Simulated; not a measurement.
A InPt3 cell: a random packing of atoms, relaxed.

```
In Pt
1.0
     6.27678   -0.25109   -0.58718
    -0.24416    4.97474    0.41969
    -0.67931    0.44588    4.70562
In Pt
2 6
Direct
  0.89513 0.63366 0.21542
  0.02332 0.20806 0.92506
  0.47811 0.42014 0.05038
  0.25370 0.30404 0.48762
  0.14779 0.75341 0.74161
  0.79469 0.08443 0.39265
  0.37328 0.85334 0.29374
  0.58496 0.97506 0.83953
```

Level of theory: DFT PBE, scalar-relativistic, plane waves, PAW.

Settings: cutoff 420 eV, Γ-centred mesh 5×6×6 on the computed 8-atom cell, Gaussian smearing of 0.10 eV; no spin polarisation.

**Question.** Describe its local order.

**Answer.** Counting as bonded all pairs within 1.3 times the summed covalent radii:

| atom → neighbour | mean count | mean length (Å) | spread (Å) |
| --- | --- | --- | --- |
| In → In | 3.00 | 3.23 | 0.27 |
| In → Pt | 8.50 | 2.84 | 0.10 |
| Pt → In | 2.83 | 2.84 | 0.10 |
| Pt → Pt | 7.67 | 2.82 | 0.07 |

Angles between all pairs of such bonds at an atom (mean ± spread): 97 ± 35° at In, 98 ± 36° at Pt.

**Question.** Does it have a gap?

**Answer.** It has no gap on the mesh. Levels at Γ next to the Fermi level (eV from it): -1.47, -1.26, -1.10, -1.08, -0.77, -0.41, 0.09, 0.28, 1.47, 1.70, 2.19, 3.62. It lies 0.16 eV/atom below the elements' standard states (static lattices, no corrections for gases).

The final mesh leaves forces up to 0.21 eV/Å and stresses up to 0.9 GPa: the relaxation ran on a coarser mesh, so the cell's shape, its bonds and its energy belong partly to that mesh.

Spin-orbit coupling is left out, which matters for the bands of heavy elements.

Cost: 2 runs of about 2.6 core-minutes in all (earlier runs that led there not counted), on Intel Xeon 6975P-C (Granite Rapids) (shared hosts).